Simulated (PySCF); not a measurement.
# H4Si: levels of theory, part 2 of 2

The task, for H4Si: compare levels of theory; the runs are relaxation and vibrations and intensities.

PySCF 2.14.0; relaxation, HF, aug-cc-pvtz, and further levels as typed in the inputs.

## 4. Relaxation: relaxation, pbe, aug-cc-pvtz

Input file run.py:

```python
from pyscf import gto, dft
from pyscf.geomopt.geometric_solver import optimize
mol = gto.M(atom="mol.xyz", basis="aug-cc-pvtz", verbose=4)
mf = dft.RKS(mol, xc="pbe").density_fit().run(conv_tol=1e-9)
m = optimize(mf, maxsteps=60)
print("optimised structure (A):")
for k in range(m.natm): print(m.atom_symbol(k), *(f"{x:.8f}" for x in m.atom_coords(unit="A")[k]))
```

Run with:

```sh
python run.py
```

The program printed:

```text
[INPUT] num. atoms = 5
[INPUT] num. electrons = 18
[INPUT] charge = 0
[INPUT] spin (= nelec alpha-beta = 2S) = 0
[INPUT] symmetry False subgroup None
[INPUT] Mole.unit = angstrom
[INPUT] Symbol           X                Y                Z      unit          X                Y                Z       unit  Magmom
[INPUT]  1 Si     0.000000000000   0.000000000000   0.000000000000 AA    0.000000000000   0.000000000000   0.000000000000 Bohr   0.0
[INPUT]  2 H      0.855000000000   0.855000000000   0.855000000000 AA    1.615715836503   1.615715836503   1.615715836503 Bohr   0.0
[INPUT]  3 H     -0.855000000000  -0.855000000000   0.855000000000 AA   -1.615715836503  -1.615715836503   1.615715836503 Bohr   0.0
[INPUT]  4 H     -0.855000000000   0.855000000000  -0.855000000000 AA   -1.615715836503   1.615715836503  -1.615715836503 Bohr   0.0
[INPUT]  5 H      0.855000000000  -0.855000000000  -0.855000000000 AA    1.615715836503  -1.615715836503  -1.615715836503 Bohr   0.0

nuclear repulsion = 21.3236354065482
number of shells = 49
number of NR pGTOs = 175
number of NR cGTOs = 142
basis = aug-cc-pvtz
ecp = {}

******** <class 'pyscf.df.df_jk.DFRKS'> ********
method = DFRKS
initial guess = minao
damping factor = 0
level_shift factor = 0
DIIS = <class 'pyscf.scf.diis.CDIIS'>
diis_start_cycle = 1
diis_space = 8
diis_damp = 0
SCF conv_tol = 1e-09
SCF conv_tol_grad = None
SCF max_cycles = 50
direct_scf = False
XC library pyscf.dft.libxc version 7.0.0
    S. Lehtola, C. Steigemann, M. J.T. Oliveira, and M. A.L. Marques.,  SoftwareX 7, 1–5 (2018)
XC functionals = pbe
    J. P. Perdew, K. Burke, and M. Ernzerhof.,  Phys. Rev. Lett. 77, 3865 (1996)
    J. P. Perdew, K. Burke, and M. Ernzerhof.,  Phys. Rev. Lett. 78, 1396 (1997)
    J. P. Perdew, K. Burke, and M. Ernzerhof.,  Phys. Rev. Lett. 77, 3865 (1996)
    J. P. Perdew, K. Burke, and M. Ernzerhof.,  Phys. Rev. Lett. 78, 1396 (1997)
radial grids:
    Treutler-Ahlrichs [JCP 102, 346 (1995); DOI:10.1063/1.469408] (M4) radial grids

becke partition: Becke, JCP 88, 2547 (1988); DOI:10.1063/1.454033
pruning grids: <function nwchem_prune at 0x75e60845b100>
grids dens level: 3
symmetrized grids: False
atomic radii adjust function: <function treutler_atomic_radii_adjust at 0x75e60847c0e0>
small_rho_cutoff = 0
Set gradient conv threshold to 3.16228e-05
Initial guess from minao.
tot grids = 58416
init E= -291.482937687119
  HOMO = -0.355090036486173  LUMO = -0.0274320899611693  gap/eV = 8.91603
cycle= 1 E= -291.718565020899  delta_E= -0.236  |g|= 0.137  |ddm|= 2.02
  HOMO = -0.297740609844531  LUMO = -0.0118393883906638  gap/eV = 7.77977
cycle= 2 E= -291.722543662822  delta_E= -0.00398  |g|= 0.0506  |ddm|= 0.225
  HOMO = -0.313502453073581  LUMO = -0.016629354179468  gap/eV = 8.07833
cycle= 3 E= -291.723129914448  delta_E= -0.000586  |g|= 0.00215  |ddm|= 0.102
  HOMO = -0.313171662883078  LUMO = -0.0165190173803857  gap/eV = 8.07233
cycle= 4 E= -291.723130905654  delta_E= -9.91e-07  |g|= 0.00159  |ddm|= 0.00462
  HOMO = -0.313362782794662  LUMO = -0.0165793650636559  gap/eV = 8.07589
cycle= 5 E= -291.723131698486  delta_E= -7.93e-07  |g|= 0.000175  |ddm|= 0.00134
  HOMO = -0.313299326409999  LUMO = -0.0165602898313004  gap/eV = 8.07468
cycle= 6 E= -291.723131707592  delta_E= -9.11e-09  |g|= 2.2e-06  |ddm|= 0.000284
  HOMO = -0.313299941150669  LUMO = -0.0165607858535974  gap/eV = 8.07468
cycle= 7 E= -291.723131707602  delta_E= -9.55e-12  |g|= 1.14e-07  |ddm|= 1.35e-05
  HOMO = -0.313299874901672  LUMO = -0.0165607560752772  gap/eV = 8.07468
Extra cycle  E= -291.723131707596  delta_E= 5.91e-12  |g|= 8.35e-08  |ddm|= 1.57e-07
converged SCF energy = -291.723131707596
Create scanner for <class 'pyscf.df.grad.rks.Gradients'>
Create scanner for <class 'pyscf.df.df_jk.DFRKS'>

Geometry optimization cycle 1
Cartesian coordinates (Angstrom)
 Atom        New coordinates             dX        dY        dZ
  Si   0.000000   0.000000   0.000000    0.000000  0.000000  0.000000
   H   0.855000   0.855000   0.855000    0.000000  0.000000  0.000000
   H  -0.855000  -0.855000   0.855000    0.000000  0.000000  0.000000
   H  -0.855000   0.855000  -0.855000    0.000000  0.000000  0.000000
   H   0.855000  -0.855000  -0.855000    0.000000  0.000000  0.000000

WARN: Mole.unit (angstrom) is changed to Bohr

New geometry
   1 Si     0.000000000000   0.000000000000   0.000000000000 AA    0.000000000000   0.000000000000   0.000000000000 Bohr
   2 H      0.855000000000   0.855000000000   0.855000000000 AA    1.615715836503   1.615715836503   1.615715836503 Bohr
   3 H     -0.855000000000  -0.855000000000   0.855000000000 AA   -1.615715836503  -1.615715836503   1.615715836503 Bohr
   4 H     -0.855000000000   0.855000000000  -0.855000000000 AA   -1.615715836503   1.615715836503  -1.615715836503 Bohr
   5 H      0.855000000000  -0.855000000000  -0.855000000000 AA    1.615715836503  -1.615715836503  -1.615715836503 Bohr

******** <class 'pyscf.scf.hf.DFRKS_Scanner'> ********
method = DFRKS_Scanner
initial guess = minao
damping factor = 0
level_shift factor = 0
DIIS = <class 'pyscf.scf.diis.CDIIS'>
diis_start_cycle = 1
diis_space = 8
diis_damp = 0
SCF conv_tol = 1e-09
SCF conv_tol_grad = None
SCF max_cycles = 50
direct_scf = False
XC library pyscf.dft.libxc version 7.0.0
    S. Lehtola, C. Steigemann, M. J.T. Oliveira, and M. A.L. Marques.,  SoftwareX 7, 1–5 (2018)
XC functionals = pbe
    J. P. Perdew, K. Burke, and M. Ernzerhof.,  Phys. Rev. Lett. 77, 3865 (1996)
    J. P. Perdew, K. Burke, and M. Ernzerhof.,  Phys. Rev. Lett. 78, 1396 (1997)
    J. P. Perdew, K. Burke, and M. Ernzerhof.,  Phys. Rev. Lett. 77, 3865 (1996)
    J. P. Perdew, K. Burke, and M. Ernzerhof.,  Phys. Rev. Lett. 78, 1396 (1997)
radial grids:
    Treutler-Ahlrichs [JCP 102, 346 (1995); DOI:10.1063/1.469408] (M4) radial grids

becke partition: Becke, JCP 88, 2547 (1988); DOI:10.1063/1.454033
pruning grids: <function nwchem_prune at 0x75e60845b100>
grids dens level: 3
symmetrized grids: False
atomic radii adjust function: <function treutler_atomic_radii_adjust at 0x75e60847c0e0>
small_rho_cutoff = 0
Set gradient conv threshold to 3.16228e-05
tot grids = 58416
init E= -291.723131707595
  HOMO = -0.313299903218108  LUMO = -0.0165607648864103  gap/eV = 8.07468
cycle= 1 E= -291.7231317076  delta_E= -4.38e-12  |g|= 7.73e-08  |ddm|= 1.47e-07
  HOMO = -0.313299883014194  LUMO = -0.0165607585504564  gap/eV = 8.07468
Extra cycle  E= -291.723131707596  delta_E= 3.58e-12  |g|= 7.47e-08  |ddm|= 1.34e-07
converged SCF energy = -291.723131707596

******** <class 'pyscf.grad.rhf.Gradients_Scanner'> for <class 'pyscf.scf.hf.DFRKS_Scanner'> ********
unit = Eh/Bohr
grid_response = False
--------------- DFRKS_Scanner gradients ---------------
         x                y                z
0 Si    -0.0000000000    -0.0000000000    -0.0000000000
1 H    -0.0030010397    -0.0030010397    -0.0030010397
2 H     0.0030010397     0.0030010397    -0.0030010397
3 H     0.0030010397    -0.0030010397     0.0030010397
4 H    -0.0030010397     0.0030010397     0.0030010397
----------------------------------------------
cycle 1: E = -291.723131708  dE = -291.723  norm(grad) = 0.0103959

Geometry optimization cycle 2
Cartesian coordinates (Angstrom)
 Atom        New coordinates             dX        dY        dZ
  Si   0.000000   0.000000   0.000000    0.000000  0.000000  0.000000
   H   0.863957   0.863957   0.863957    0.008957  0.008957  0.008957
   H  -0.863957  -0.863957   0.863957   -0.008957 -0.008957  0.008957
   H  -0.863957   0.863957  -0.863957   -0.008957  0.008957 -0.008957
   H   0.863957  -0.863957  -0.863957    0.008957 -0.008957 -0.008957
New geometry
   1 Si     0.000000000000   0.000000000001   0.000000000001 AA    0.000000000000   0.000000000002   0.000000000001 Bohr
   2 H      0.863956796493   0.863956796493   0.863956796493 AA    1.632641728828   1.632641728828   1.632641728828 Bohr
   3 H     -0.863956796492  -0.863956796491   0.863956796493 AA   -1.632641728827  -1.632641728825   1.632641728828 Bohr
   4 H     -0.863956796492   0.863956796493  -0.863956796492 AA   -1.632641728827   1.632641728829  -1.632641728826 Bohr
   5 H      0.863956796492  -0.863956796492  -0.863956796492 AA    1.632641728827  -1.632641728826  -1.632641728826 Bohr

******** <class 'pyscf.scf.hf.DFRKS_Scanner'> ********
method = DFRKS_Scanner
initial guess = minao
damping factor = 0
level_shift factor = 0
DIIS = <class 'pyscf.scf.diis.CDIIS'>
diis_start_cycle = 1
diis_space = 8
diis_damp = 0
SCF conv_tol = 1e-09
SCF conv_tol_grad = None
SCF max_cycles = 50
direct_scf = False
XC library pyscf.dft.libxc version 7.0.0
    S. Lehtola, C. Steigemann, M. J.T. Oliveira, and M. A.L. Marques.,  SoftwareX 7, 1–5 (2018)
XC functionals = pbe
    J. P. Perdew, K. Burke, and M. Ernzerhof.,  Phys. Rev. Lett. 77, 3865 (1996)
    J. P. Perdew, K. Burke, and M. Ernzerhof.,  Phys. Rev. Lett. 78, 1396 (1997)
    J. P. Perdew, K. Burke, and M. Ernzerhof.,  Phys. Rev. Lett. 77, 3865 (1996)
    J. P. Perdew, K. Burke, and M. Ernzerhof.,  Phys. Rev. Lett. 78, 1396 (1997)
radial grids:
    Treutler-Ahlrichs [JCP 102, 346 (1995); DOI:10.1063/1.469408] (M4) radial grids

becke partition: Becke, JCP 88, 2547 (1988); DOI:10.1063/1.454033
pruning grids: <function nwchem_prune at 0x75e60845b100>
grids dens level: 3
symmetrized grids: False
atomic radii adjust function: <function treutler_atomic_radii_adjust at 0x75e60847c0e0>
small_rho_cutoff = 0
Set gradient conv threshold to 3.16228e-05
tot grids = 58416
init E= -291.7115132886
  HOMO = -0.322067679180295  LUMO = -0.0236786418214869  gap/eV = 8.11958
cycle= 1 E= -291.723366502008  delta_E= -0.0119  |g|= 0.0108  |ddm|= 0.145
  HOMO = -0.310130794801912  LUMO = -0.0170979934750637  gap/eV = 7.97383
cycle= 2 E= -291.723383611669  delta_E= -1.71e-05  |g|= 0.00967  |ddm|= 0.0211
  HOMO = -0.312062540790934  LUMO = -0.0177642667026934  gap/eV = 8.00826
cycle= 3 E= -291.723419997415  delta_E= -3.64e-05  |g|= 0.00172  |ddm|= 0.00851
  HOMO = -0.312221191387659  LUMO = -0.0178352987267729  gap/eV = 8.01065
cycle= 4 E= -291.723420313345  delta_E= -3.16e-07  |g|= 6.82e-05  |ddm|= 0.00273
  HOMO = -0.312254182015833  LUMO = -0.0178564065989857  gap/eV = 8.01097
cycle= 5 E= -291.723420315127  delta_E= -1.78e-09  |g|= 8.97e-06  |ddm|= 8.85e-05
  HOMO = -0.312252410630437  LUMO = -0.0178563315945262  gap/eV = 8.01093
cycle= 6 E= -291.723420315161  delta_E= -3.37e-11  |g|= 2.77e-07  |ddm|= 1.27e-05
  HOMO = -0.312252501243532  LUMO = -0.0178563893631409  gap/eV = 8.01093
Extra cycle  E= -291.723420315157  delta_E= 3.87e-12  |g|= 1.28e-07  |ddm|= 5.48e-07
converged SCF energy = -291.723420315157

******** <class 'pyscf.grad.rhf.Gradients_Scanner'> for <class 'pyscf.scf.hf.DFRKS_Scanner'> ********
unit = Eh/Bohr
grid_response = False
--------------- DFRKS_Scanner gradients ---------------
         x                y                z
0 Si     0.0000000000    -0.0000000000    -0.0000000000
1 H     0.0001253077     0.0001253077     0.0001253077
2 H    -0.0001253077    -0.0001253077     0.0001253077
3 H    -0.0001253077     0.0001253077    -0.0001253077
4 H     0.0001253077    -0.0001253077    -0.0001253077
----------------------------------------------
cycle 2: E = -291.723420315  dE = -0.000288608  norm(grad) = 0.000434079

Geometry optimization cycle 3
Cartesian coordinates (Angstrom)
 Atom        New coordinates             dX        dY        dZ
  Si  -0.000000   0.000000   0.000000   -0.000000  0.000000  0.000000
   H   0.863598   0.863598   0.863598   -0.000359 -0.000359 -0.000359
   H  -0.863598  -0.863598   0.863598    0.000359  0.000359 -0.000359
   H  -0.863598   0.863598  -0.863598    0.000359 -0.000359  0.000359
   H   0.863598  -0.863598  -0.863598   -0.000359  0.000359  0.000359
New geometry
   1 Si    -0.000000000001   0.000000000001   0.000000000001 AA   -0.000000000002   0.000000000002   0.000000000003 Bohr
   2 H      0.863597797425   0.863597797426   0.863597797426 AA    1.631963318910   1.631963318913   1.631963318913 Bohr
   3 H     -0.863597797426  -0.863597797424   0.863597797427 AA   -1.631963318913  -1.631963318909   1.631963318914 Bohr
   4 H     -0.863597797426   0.863597797426  -0.863597797424 AA   -1.631963318912   1.631963318913  -1.631963318909 Bohr
   5 H      0.863597797424  -0.863597797424  -0.863597797424 AA    1.631963318909  -1.631963318910  -1.631963318908 Bohr

******** <class 'pyscf.scf.hf.DFRKS_Scanner'> ********
method = DFRKS_Scanner
initial guess = minao
damping factor = 0
level_shift factor = 0
DIIS = <class 'pyscf.scf.diis.CDIIS'>
diis_start_cycle = 1
diis_space = 8
diis_damp = 0
SCF conv_tol = 1e-09
SCF conv_tol_grad = None
SCF max_cycles = 50
direct_scf = False
XC library pyscf.dft.libxc version 7.0.0
    S. Lehtola, C. Steigemann, M. J.T. Oliveira, and M. A.L. Marques.,  SoftwareX 7, 1–5 (2018)
XC functionals = pbe
    J. P. Perdew, K. Burke, and M. Ernzerhof.,  Phys. Rev. Lett. 77, 3865 (1996)
    J. P. Perdew, K. Burke, and M. Ernzerhof.,  Phys. Rev. Lett. 78, 1396 (1997)
    J. P. Perdew, K. Burke, and M. Ernzerhof.,  Phys. Rev. Lett. 77, 3865 (1996)
    J. P. Perdew, K. Burke, and M. Ernzerhof.,  Phys. Rev. Lett. 78, 1396 (1997)
radial grids:
    Treutler-Ahlrichs [JCP 102, 346 (1995); DOI:10.1063/1.469408] (M4) radial grids

becke partition: Becke, JCP 88, 2547 (1988); DOI:10.1063/1.454033
pruning grids: <function nwchem_prune at 0x75e60845b100>
grids dens level: 3
symmetrized grids: False
atomic radii adjust function: <function treutler_atomic_radii_adjust at 0x75e60847c0e0>
small_rho_cutoff = 0
Set gradient conv threshold to 3.16228e-05
tot grids = 58416
init E= -291.723862957261
  HOMO = -0.311917371261442  LUMO = -0.0175793559985902  gap/eV = 8.00935
cycle= 1 E= -291.723420756109  delta_E= 0.000442  |g|= 0.000414  |ddm|= 0.00546
  HOMO = -0.31237560916652  LUMO = -0.017831155562158  gap/eV = 8.01496
cycle= 2 E= -291.723420781621  delta_E= -2.55e-08  |g|= 0.000366  |ddm|= 0.000812
  HOMO = -0.312301469455942  LUMO = -0.0178055285833558  gap/eV = 8.01364
cycle= 3 E= -291.723420833863  delta_E= -5.22e-08  |g|= 6.76e-05  |ddm|= 0.000326
  HOMO = -0.312295682988054  LUMO = -0.0178028927950802  gap/eV = 8.01356
cycle= 4 E= -291.723420834357  delta_E= -4.94e-10  |g|= 2.78e-06  |ddm|= 0.000106
  HOMO = -0.312293923549703  LUMO = -0.0178019028794978  gap/eV = 8.01354
Extra cycle  E= -291.723420834358  delta_E= -7.96e-13  |g|= 2.63e-06  |ddm|= 5.26e-06
converged SCF energy = -291.723420834358

******** <class 'pyscf.grad.rhf.Gradients_Scanner'> for <class 'pyscf.scf.hf.DFRKS_Scanner'> ********
unit = Eh/Bohr
grid_response = False
--------------- DFRKS_Scanner gradients ---------------
         x                y                z
0 Si    -0.0000000000     0.0000000000    -0.0000000000
1 H     0.0000042028     0.0000042028     0.0000042028
2 H    -0.0000042028    -0.0000042028     0.0000042028
3 H    -0.0000042028     0.0000042028    -0.0000042028
4 H     0.0000042028    -0.0000042028    -0.0000042028
----------------------------------------------
cycle 3: E = -291.723420834  dE = -5.19201e-07  norm(grad) = 1.45589e-05
optimised structure (A):
Si -0.00000000 0.00000000 0.00000000
H 0.86359780 0.86359780 0.86359780
H -0.86359780 -0.86359780 0.86359780
H -0.86359780 0.86359780 -0.86359780
H 0.86359780 -0.86359780 -0.86359780
```

It took 10 s on 2 threads of Intel Xeon 6975P-C (Granite Rapids), shared host.

## 5. Summary of results

What follows sums up all 2 parts.

```
                     quantity              value
harmonic frequencies (step 3)  1006 to 2328 cm⁻¹
   zero-point energy (step 3)           0.892 eV
```

**Reading.** In step 3 all modes are real: a minimum.
